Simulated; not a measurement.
# C₅H₁₂: a spread of methods and bases

Aim: run C₅H₁₂ under a spread of inputs, and see what each costs and gives.

Method: the settings change from run to run; program: unnamed code, Gaussian basis.

### 1 The geometry

An earlier PBE0-D4 in a triple-zeta def2 set relaxation fixed the geometry.

SMILES `CC(C)(C)C`, 17 atoms, charge 0, spin multiplicity 1.

Atoms are counted from 1 here; the program's logs count them from 0.

Bond lengths: C1–C2 1.526 Å, C1–H6 1.094 Å, C1–H7 1.094 Å, C1–H8 1.094 Å, C2–C3 1.526 Å, C2–C4 1.526 Å, C2–C5 1.526 Å, C3–H9 1.094 Å, C3–H10 1.094 Å, C3–H11 1.094 Å, C4–H12 1.094 Å, C4–H13 1.094 Å, C4–H14 1.094 Å, C5–H15 1.094 Å, C5–H16 1.094 Å, C5–H17 1.094 Å. Angles: C2–C1–H6 111.1°, C2–C1–H7 111.0°, C2–C1–H8 111.0°, H6–C1–H7 107.8°, H6–C1–H8 107.8°, H7–C1–H8 107.8°, C1–C2–C3 109.5°, C1–C2–C4 109.5°, C1–C2–C5 109.5°, C3–C2–C4 109.5°, C3–C2–C5 109.5°, C4–C2–C5 109.5°, C2–C3–H9 111.0°, C2–C3–H10 111.0°, C2–C3–H11 111.0°, H9–C3–H10 107.8°, H9–C3–H11 107.8°, H10–C3–H11 107.8° and more.

### 2 PBEsol/STO-3G

Set apart from the defaults: unrestricted orbitals.

File in.yaml:

```yaml
crystal:
  periodic: [false, false, false]
  atoms:
    - {symbol: C, position_ang: [-0.374847, 0.300998, -1.448344]}
    - {symbol: C, position_ang: [0.000006, 0.000005, 0.000011]}
    - {symbol: C, position_ang: [1.416691, 0.497478, 0.272705]}
    - {symbol: C, position_ang: [-0.065371, -1.505630, 0.240086]}
    - {symbol: C, position_ang: [-0.976470, 0.707160, 0.935558]}
    - {symbol: H, position_ang: [-0.335078, 1.375392, -1.649300]}
    - {symbol: H, position_ang: [0.309307, -0.195425, -2.142445]}
    - {symbol: H, position_ang: [-1.388227, -0.044568, -1.671781]}
    - {symbol: H, position_ang: [1.712660, 0.293430, 1.305682]}
    - {symbol: H, position_ang: [1.492462, 1.576256, 0.109120]}
    - {symbol: H, position_ang: [2.138937, 0.006941, -0.386099]}
    - {symbol: H, position_ang: [0.198335, -1.750552, 1.272918]}
    - {symbol: H, position_ang: [0.626638, -2.038774, -0.418062]}
    - {symbol: H, position_ang: [-1.071604, -1.890265, 0.050776]}
    - {symbol: H, position_ang: [-0.730840, 0.508625, 1.982708]}
    - {symbol: H, position_ang: [-2.001946, 0.368791, 0.761785]}
    - {symbol: H, position_ang: [-0.950665, 1.790141, 0.784673]}
basis:
  gaussian: {orbitals: STO-3G}
magnetization: {spin_polarized: true, initial_magnetization: 0}
hamiltonian: {xc: {name: PBEsol}}
```

Started as:

```console
> dft run in.yaml --threads 2 --pin off --events-out ev --progress --plain --max-ram 32768MiB --backend cpu
```

Log:

```text
Functional definition: PBEsol
  name "PBEsol"
  cite "Perdew et al., Phys. Rev. Lett. 100, 136406 (2008) doi:10.1103/PhysRevLett.100.136406"
  cite "Perdew, Burke & Ernzerhof, Phys. Rev. Lett. 77, 3865 (1996) doi:10.1103/PhysRevLett.77.3865"
  parent pbesol
  exchange = pbesol_x
  correlation = pbesol_c
526 factors; integrals over basis functions are off by at most 2.6e-5 eV
mean field evaluation 1: about -5286.0286 eV, gradient 4.4e0 eV
mean field evaluation 2: about -5285.9866 eV, gradient 4.9e0 eV
mean field evaluation 4: about -5286.1133 eV, gradient 3.2e-1 eV
mean field evaluation 8: about -5285.9333 eV, gradient 4.0e-4 eV
mean field -5285.93333706 eV, -194.2544672028 hartree, gradient 1.4e-5 eV, S^2 0.000000; 0 other end points of the search recorded, 0 dependent functions left out
reference -5285.93336326 eV, -194.2544681655 hartree; 21, 21 occupied and 16, 16 virtual orbitals, 526 factors
Total energy: -5285.93336326 eV, -194.2544681655 hartree
```

It took 1.2 s on 2 threads of AMD EPYC 7R13, shared host.

⟨S²⟩ 0.000.

### 3 BCCD(T)/def2-mTZVPP

Set apart from the defaults: density fitting with cc-pVTZ-jkfit.

in.yaml, as its differences from that of step 2:

```diff
@@ -21,4 +21,4 @@
 basis:
-  gaussian: {orbitals: STO-3G}
-magnetization: {spin_polarized: true, initial_magnetization: 0}
-hamiltonian: {xc: {name: PBEsol}}
+  gaussian: {orbitals: def2-mTZVPP, fitting: {mean_field: cc-pVTZ-jkfit}}
+hamiltonian: {xc: {name: HF}}
+correlation: {method: bccd_t}
```

Started as:

```console
> dft run in.yaml --threads 2 --pin off --events-out ev --progress --plain --max-ram 32768MiB --backend cuda --devices 0, --max-vram 18GiB
```

Log:

```text
Functional definition: HF
  name "HF"
  cite "Fock, Z. Phys. 61, 126 (1930) doi:10.1007/BF01340294"
  parent pbe
  exchange = exact_x
  correlation = 0
755 factors; integrals over basis functions are off by at most 1.1e-1 eV
mean field evaluation 1: about -5340.1007 eV, gradient 3.9e1 eV
mean field evaluation 2: about -5343.4665 eV, gradient 1.6e1 eV
mean field evaluation 4: about -5344.1806 eV, gradient 7.9e-1 eV
mean field evaluation 8: about -5340.1007 eV, gradient 3.9e1 eV
mean field -5344.18251114 eV, -196.3950848675 hartree, gradient 1.6e-6 eV, S^2 0.000000; 0 other end points of the search recorded, 0 dependent functions left out
5 core orbitals not correlated: weight in the atoms' cores, before any rotation towards them, 1.000 or more for the frozen orbitals, at most 0.000 for the correlated occupied ones
reference -5344.18251114 eV, -196.3950848675 hartree; 16, 16 occupied and 134, 134 virtual orbitals, 755 factors
second order -20.93892046 eV of doubles, -0.00000000 eV of singles
cycle   1  -22.10541092 eV  change    -1.2e0 eV  update   8.8e-2
cycle   2  -22.64339717 eV  change   -5.4e-1 eV  update   2.5e-2
cycle   3  -22.71741092 eV  change   -7.4e-2 eV  update   8.8e-3
cycle   4  -22.72121317 eV  change   -3.8e-3 eV  update   2.2e-3
cycle   5  -22.72139307 eV  change   -1.8e-4 eV  update   6.6e-4
cycle   6  -22.72174978 eV  change   -3.6e-4 eV  update   1.6e-4
cycle   7  -22.72176688 eV  change   -1.7e-5 eV  update   4.2e-5
cycle   8  -22.72179422 eV  change   -2.7e-5 eV  update   8.9e-6
perturbative correction -0.78163908 eV, -0.0287247063 hartree
Total energy: -5367.68594444 eV, -197.2588201101 hartree
```

It took 17 s on 1 × H100 (card shared with other runs) with 2 threads of AMD EPYC 7R13, shared host; peak host memory 0.78 GiB.

### 4 CAM-B3LYP/6-31G

Options: atoms shaken by 0.03 Å, D4 dispersion.

File in.yaml:

```yaml
crystal:
  periodic: [false, false, false]
  atoms:
    - {symbol: C, position_ang: [-0.348419, 0.296570, -1.487311]}
    - {symbol: C, position_ang: [0.002074, -0.037649, 0.000908]}
    - {symbol: C, position_ang: [1.470219, 0.500815, 0.375299]}
    - {symbol: C, position_ang: [-0.064763, -1.511353, 0.224407]}
    - {symbol: C, position_ang: [-0.966282, 0.721674, 0.961699]}
    - {symbol: H, position_ang: [-0.291492, 1.391867, -1.612581]}
    - {symbol: H, position_ang: [0.290247, -0.221398, -2.159120]}
    - {symbol: H, position_ang: [-1.374509, -0.027214, -1.685726]}
    - {symbol: H, position_ang: [1.669724, 0.310537, 1.290682]}
    - {symbol: H, position_ang: [1.541059, 1.582959, 0.111358]}
    - {symbol: H, position_ang: [2.066354, 0.006794, -0.379399]}
    - {symbol: H, position_ang: [0.256282, -1.724482, 1.240745]}
    - {symbol: H, position_ang: [0.640173, -2.058641, -0.425818]}
    - {symbol: H, position_ang: [-1.020601, -1.862971, 0.117695]}
    - {symbol: H, position_ang: [-0.730483, 0.509703, 1.990482]}
    - {symbol: H, position_ang: [-1.980930, 0.375659, 0.738723]}
    - {symbol: H, position_ang: [-0.943611, 1.761974, 0.824386]}
basis:
  gaussian: {orbitals: 6-31G}
hamiltonian: {xc: {name: CAM-B3LYP}, dispersion: d4}
output: {forces: true}
```

Started as:

```console
> dft run in.yaml --threads 2 --pin off --events-out ev --progress --plain --max-ram 32768MiB --backend cpu
```

Log:

```text
Functional definition: CAM-B3LYP
  name "CAM-B3LYP"
  cite "Yanai, Tew & Handy, Chem. Phys. Lett. 393, 51 (2004) doi:10.1016/j.cplett.2004.06.011"
  cite "Iikura, Tsuneda, Yanai & Hirao, J. Chem. Phys. 115, 3540 (2001) doi:10.1063/1.1383587"
  cite "Becke, Phys. Rev. A 38, 3098 (1988) doi:10.1103/PhysRevA.38.3098"
  cite "Lee, Yang & Parr, Phys. Rev. B 37, 785 (1988) doi:10.1103/PhysRevB.37.785"
  cite "Vosko, Wilk & Nusair, Can. J. Phys. 58, 1200 (1980) doi:10.1139/p80-159"
  parameter alpha = 0.19
  parameter beta = 0.46
  parameter omega = 0.33/bohr
  parameter ac = 0.81
  # Exact exchange under (alpha + beta erf(omega r))/r, Becke's under what is left of 1/r.
  exchange = (1 - alpha - beta)*b88_x + beta*b88_x_sr(omega) + alpha*exact_x + beta*exact_x_lr(omega)
  correlation = (1 - ac)*vwn5_c + ac*lyp_c
1019 factors; integrals over basis functions are off by at most 1.7e-4 eV
411 factors; integrals over basis functions are off by at most 5.5e-6 eV
mean field evaluation 1: about -5369.5501 eV, gradient 5.0e1 eV
mean field evaluation 2: about -5371.4458 eV, gradient 4.1e1 eV
mean field evaluation 4: about -5375.5603 eV, gradient 9.9e-1 eV
mean field evaluation 8: about -5375.8474 eV, gradient 7.8e-3 eV
mean field -5375.84745423 eV, -197.5587500626 hartree, gradient 7.3e-5 eV, S^2 0.000000; 0 other end points of the search recorded, 0 dependent functions left out
the calculation of the forces begins
reference -5375.84755553 eV, -197.5587537854 hartree; 21, 21 occupied and 48, 48 virtual orbitals, 1019 factors
Total energy: -5376.12715924 eV, -197.5690290320 hartree
Atom 0 at    -0.348419     0.296570    -1.487311 Å, force    -0.639089     0.786856     1.896122 eV/Å
Atom 1 at     0.002074    -0.037649     0.000908 Å, force     0.807006     2.498013     0.311771 eV/Å
Atom 2 at     1.470219     0.500815     0.375299 Å, force    -3.330424     1.496268    -8.362592 eV/Å
Atom 3 at    -0.064763    -1.511353     0.224407 Å, force     2.902439     0.074412     0.628577 eV/Å
Atom 4 at    -0.966282     0.721674     0.961699 Å, force    -0.335714    -2.144640    -1.045928 eV/Å
Atom 5 at    -0.291492     1.391867    -1.612581 Å, force     0.039337    -0.375421    -0.312772 eV/Å
Atom 6 at     0.290247    -0.221398    -2.159120 Å, force     0.846652    -0.360477    -0.771782 eV/Å
Atom 7 at    -1.374509    -0.027214    -1.685726 Å, force    -0.090553     0.069093    -0.077190 eV/Å
Atom 8 at     1.669724     0.310537     1.290682 Å, force     1.800219    -1.393097     6.508560 eV/Å
Atom 9 at     1.541059     1.582959     0.111358 Å, force    -0.131024    -0.564574     0.560299 eV/Å
Atom 10 at     2.066354     0.006794    -0.379399 Å, force     1.047494    -0.343665     0.281856 eV/Å
Atom 11 at     0.256282    -1.724482     1.240745 Å, force     0.015739    -0.221874     0.393964 eV/Å
Atom 12 at     0.640173    -2.058641    -0.425818 Å, force    -0.359644     0.128369    -0.023850 eV/Å
Atom 13 at    -1.020601    -1.862971     0.117695 Å, force    -2.647300    -1.156534    -0.508413 eV/Å
Atom 14 at    -0.730483     0.509703     1.990482 Å, force     0.090105    -0.223624     0.601577 eV/Å
Atom 15 at    -1.980930     0.375659     0.738723 Å, force    -0.210642     0.067229     0.283540 eV/Å
Atom 16 at    -0.943611     1.761974     0.824386 Å, force     0.195398     1.663667    -0.363739 eV/Å
Dipole moment:    -0.012002    -0.015099     0.005655 e Å
```

It took 2.6 s on 2 threads of AMD EPYC 7R13, shared host.

Largest force 9.125 eV/Å, dipole 0.10 D.

### 5 revPBE0/def2-TZVPD

This run has high accuracy.

File in.yaml:

```yaml
crystal:
  periodic: [false, false, false]
  atoms:
    - {symbol: C, position_ang: [-0.374847, 0.300998, -1.448344]}
    - {symbol: C, position_ang: [0.000006, 0.000005, 0.000011]}
    - {symbol: C, position_ang: [1.416691, 0.497478, 0.272705]}
    - {symbol: C, position_ang: [-0.065371, -1.505630, 0.240086]}
    - {symbol: C, position_ang: [-0.976470, 0.707160, 0.935558]}
    - {symbol: H, position_ang: [-0.335078, 1.375392, -1.649300]}
    - {symbol: H, position_ang: [0.309307, -0.195425, -2.142445]}
    - {symbol: H, position_ang: [-1.388227, -0.044568, -1.671781]}
    - {symbol: H, position_ang: [1.712660, 0.293430, 1.305682]}
    - {symbol: H, position_ang: [1.492462, 1.576256, 0.109120]}
    - {symbol: H, position_ang: [2.138937, 0.006941, -0.386099]}
    - {symbol: H, position_ang: [0.198335, -1.750552, 1.272918]}
    - {symbol: H, position_ang: [0.626638, -2.038774, -0.418062]}
    - {symbol: H, position_ang: [-1.071604, -1.890265, 0.050776]}
    - {symbol: H, position_ang: [-0.730840, 0.508625, 1.982708]}
    - {symbol: H, position_ang: [-2.001946, 0.368791, 0.761785]}
    - {symbol: H, position_ang: [-0.950665, 1.790141, 0.784673]}
basis:
  gaussian: {orbitals: def2-TZVPD}
hamiltonian: {xc: {name: revPBE0}}
accuracy: high
output: {forces: true}
```

Started as:

```console
> dft run in.yaml --threads 2 --pin off --events-out ev --progress --plain --max-ram 32768MiB --backend cuda --devices 0, --max-vram 18GiB
```

Log:

```text
Functional definition: revPBE0
  name "revPBE0"
  cite "Zhang & Yang, Phys. Rev. Lett. 80, 890 (1998) doi:10.1103/PhysRevLett.80.890"
  cite "Adamo & Barone, J. Chem. Phys. 110, 6158 (1999) doi:10.1063/1.478522"
  cite "Perdew, Burke & Ernzerhof, Phys. Rev. Lett. 77, 3865 (1996) doi:10.1103/PhysRevLett.77.3865"
  parameter a = 0.25
  parameter kappa = 1.245
  parameter beta = 0.06672455060314922
  exchange = (1 - a)*pbe_x(kappa = kappa, mu = beta*pi^2/3) + a*exact_x
  correlation = pbe_c(beta = beta)
4901 factors; integrals over basis functions are off by at most 3.6e-9 eV
mean field evaluation 1: about -5367.7610 eV, gradient 7.5e1 eV
mean field evaluation 2: about -5358.5599 eV, gradient 9.4e1 eV
mean field evaluation 4: about -5381.0649 eV, gradient 4.7e0 eV
mean field evaluation 8: about -5381.2517 eV, gradient 7.2e-2 eV
mean field evaluation 16: about -5381.2517 eV, gradient 2.0e-6 eV
mean field -5381.25171443 eV, -197.7573529620 hartree, gradient 2.1e-8 eV, S^2 0.000000; 0 other end points of the search recorded, 0 dependent functions left out
the calculation of the forces begins
reference -5381.25171938 eV, -197.7573531439 hartree; 21, 21 occupied and 272, 272 virtual orbitals, 4901 factors
Total energy: -5381.25171938 eV, -197.7573531439 hartree
Atom 0 at    -0.374847     0.300998    -1.448344 Å, force    -0.038578     0.030849    -0.150750 eV/Å
Atom 1 at     0.000006     0.000005     0.000011 Å, force    -0.000109    -0.000151    -0.000365 eV/Å
Atom 2 at     1.416691     0.497478     0.272705 Å, force     0.146886     0.051927     0.028529 eV/Å
Atom 3 at    -0.065371    -1.505630     0.240086 Å, force    -0.007507    -0.156397     0.024329 eV/Å
Atom 4 at    -0.976470     0.707160     0.935558 Å, force    -0.101018     0.073506     0.097759 eV/Å
Atom 5 at    -0.335078     1.375392    -1.649300 Å, force    -0.004632     0.016496    -0.021008 eV/Å
Atom 6 at     0.309307    -0.195425    -2.142445 Å, force     0.003260    -0.001699    -0.027255 eV/Å
Atom 7 at    -1.388227    -0.044568    -1.671781 Å, force    -0.016727    -0.000338    -0.021601 eV/Å
Atom 8 at     1.712660     0.293430     1.305682 Å, force     0.021967     0.004251     0.015858 eV/Å
Atom 9 at     1.492462     1.576256     0.109120 Å, force     0.019684     0.019415     0.001461 eV/Å
Atom 10 at     2.138937     0.006941    -0.386099 Å, force     0.026796     0.000606    -0.004012 eV/Å
Atom 11 at     0.198335    -1.750552     1.272918 Å, force     0.002448    -0.022513     0.015336 eV/Å
Atom 12 at     0.626638    -2.038774    -0.418062 Å, force     0.007230    -0.025957    -0.004681 eV/Å
Atom 13 at    -1.071604    -1.890265     0.050776 Å, force    -0.012671    -0.024247     0.001078 eV/Å
Atom 14 at    -0.730840     0.508625     1.982708 Å, force    -0.009973     0.007026     0.024775 eV/Å
Atom 15 at    -2.001946     0.368791     0.761785 Å, force    -0.024540     0.005259     0.010141 eV/Å
Atom 16 at    -0.950665     1.790141     0.784673 Å, force    -0.012515     0.021968     0.010406 eV/Å
Dipole moment:     0.000002     0.000000     0.000002 e Å
```

Wall time 26 s (1 × H100 (card shared with other runs) with 2 threads of AMD EPYC 7R13, shared host); peak host memory 1.3 GiB.

Largest force 0.159 eV/Å, dipole 0.00 D.

### 6 RPA/def2-SVP

This run has atoms shaken by 0.03 Å, density fitting with def2-universal-jkfit, high accuracy, the search for lower states set to light.

File in.yaml:

```yaml
crystal:
  periodic: [false, false, false]
  atoms:
    - {symbol: C, position_ang: [-0.369710, 0.342949, -1.431501]}
    - {symbol: C, position_ang: [0.057882, -0.029333, 0.029674]}
    - {symbol: C, position_ang: [1.414429, 0.529604, 0.307933]}
    - {symbol: C, position_ang: [-0.055115, -1.529861, 0.237718]}
    - {symbol: C, position_ang: [-0.947582, 0.669862, 0.918247]}
    - {symbol: H, position_ang: [-0.290938, 1.422091, -1.672119]}
    - {symbol: H, position_ang: [0.267333, -0.157805, -2.116749]}
    - {symbol: H, position_ang: [-1.424761, -0.058707, -1.658916]}
    - {symbol: H, position_ang: [1.659845, 0.278579, 1.255713]}
    - {symbol: H, position_ang: [1.520475, 1.579639, 0.134317]}
    - {symbol: H, position_ang: [2.107778, -0.046498, -0.395822]}
    - {symbol: H, position_ang: [0.178961, -1.800221, 1.259976]}
    - {symbol: H, position_ang: [0.629604, -1.980340, -0.428745]}
    - {symbol: H, position_ang: [-1.081525, -1.890526, 0.018989]}
    - {symbol: H, position_ang: [-0.692515, 0.494320, 2.007274]}
    - {symbol: H, position_ang: [-2.059520, 0.342592, 0.783957]}
    - {symbol: H, position_ang: [-0.949179, 1.773205, 0.795380]}
basis:
  gaussian: {orbitals: def2-SVP, fitting: {mean_field: def2-universal-jkfit}}
hamiltonian: {xc: {name: HF}}
correlation: {method: rpa}
accuracy: high
scf: {lower_state_search: light}
```

Started as:

```console
> dft run in.yaml --threads 2 --pin off --events-out ev --progress --plain --max-ram 32768MiB --backend cpu
```

Log:

```text
Functional definition: HF
  name "HF"
  cite "Fock, Z. Phys. 61, 126 (1930) doi:10.1007/BF01340294"
  parent pbe
  exchange = exact_x
  correlation = 0
591 factors; integrals over basis functions are off by at most 2.6e-1 eV
mean field evaluation 1: about -5334.3331 eV, gradient 3.5e1 eV
mean field evaluation 2: about -5337.6143 eV, gradient 1.3e1 eV
mean field evaluation 4: about -5338.1055 eV, gradient 8.0e-1 eV
mean field -5338.10738420 eV, -196.1718280702 hartree, gradient 1.9e-8 eV, S^2 0.000000; 0 other end points of the search recorded, 0 dependent functions left out
5 core orbitals not correlated: weight in the atoms' cores, before any rotation towards them, 1.000 or more for the frozen orbitals, at most 0.000 for the correlated occupied ones
reference -5338.10738420 eV, -196.1718280702 hartree; 16, 16 occupied and 109, 109 virtual orbitals, 591 factors
Total energy: -5362.58783180 eV, -197.0714679262 hartree
```

Run time: 0.86 s. Hardware: 2 threads of AMD EPYC 7R13, shared host.

### 7 PBE0-DH/def2-mTZVPP

File in.yaml:

```yaml
crystal:
  periodic: [false, false, false]
  atoms:
    - {symbol: C, position_ang: [-0.374847, 0.300998, -1.448344]}
    - {symbol: C, position_ang: [0.000006, 0.000005, 0.000011]}
    - {symbol: C, position_ang: [1.416691, 0.497478, 0.272705]}
    - {symbol: C, position_ang: [-0.065371, -1.505630, 0.240086]}
    - {symbol: C, position_ang: [-0.976470, 0.707160, 0.935558]}
    - {symbol: H, position_ang: [-0.335078, 1.375392, -1.649300]}
    - {symbol: H, position_ang: [0.309307, -0.195425, -2.142445]}
    - {symbol: H, position_ang: [-1.388227, -0.044568, -1.671781]}
    - {symbol: H, position_ang: [1.712660, 0.293430, 1.305682]}
    - {symbol: H, position_ang: [1.492462, 1.576256, 0.109120]}
    - {symbol: H, position_ang: [2.138937, 0.006941, -0.386099]}
    - {symbol: H, position_ang: [0.198335, -1.750552, 1.272918]}
    - {symbol: H, position_ang: [0.626638, -2.038774, -0.418062]}
    - {symbol: H, position_ang: [-1.071604, -1.890265, 0.050776]}
    - {symbol: H, position_ang: [-0.730840, 0.508625, 1.982708]}
    - {symbol: H, position_ang: [-2.001946, 0.368791, 0.761785]}
    - {symbol: H, position_ang: [-0.950665, 1.790141, 0.784673]}
basis:
  gaussian: {orbitals: def2-mTZVPP}
hamiltonian: {xc: {name: PBE0-DH}}
```

Launched as before.

Log:

```text
Functional definition: PBE0-DH
  name "PBE0-DH"
  cite "Brémond & Adamo, J. Chem. Phys. 135, 024106 (2011) doi:10.1063/1.3604569"
  cite "Perdew, Burke & Ernzerhof, Phys. Rev. Lett. 77, 3865 (1996) doi:10.1103/PhysRevLett.77.3865"
  parameter a = 1/2
  parameter c = 1/8
  exchange = (1 - a)*pbe_x + a*exact_x
  correlation = (1 - c)*pbe_c + c*(mp2_os + mp2_ss)
1465 factors; integrals over basis functions are off by at most 1.0e-3 eV
mean field evaluation 1: about -5365.7266 eV, gradient 5.6e1 eV
mean field evaluation 2: about -5365.7213 eV, gradient 5.6e1 eV
mean field evaluation 4: about -5373.1480 eV, gradient 4.8e0 eV
mean field evaluation 8: about -5373.1978 eV, gradient 1.1e-1 eV
mean field evaluation 16: about -5373.1979 eV, gradient 1.8e-6 eV
mean field -5373.19786598 eV, -197.4613794905 hartree, gradient 1.8e-6 eV, S^2 0.000000; 0 other end points of the search recorded, 0 dependent functions left out
5 core orbitals not correlated: weight in the atoms' cores, before any rotation towards them, 1.000 or more for the frozen orbitals, at most 0.000 for the correlated occupied ones
reference -5373.19788543 eV, -197.4613802052 hartree; 16, 16 occupied and 134, 134 virtual orbitals, 1465 factors
second order -25.67742290 eV of doubles, -0.00000000 eV of singles
Total energy: -5376.40756329 eV, -197.5793336911 hartree
```

Wall time 4.6 s (2 threads of AMD EPYC 7R13, shared host); peak memory 0.38 GiB.

(Continued in part 2 of 2.)
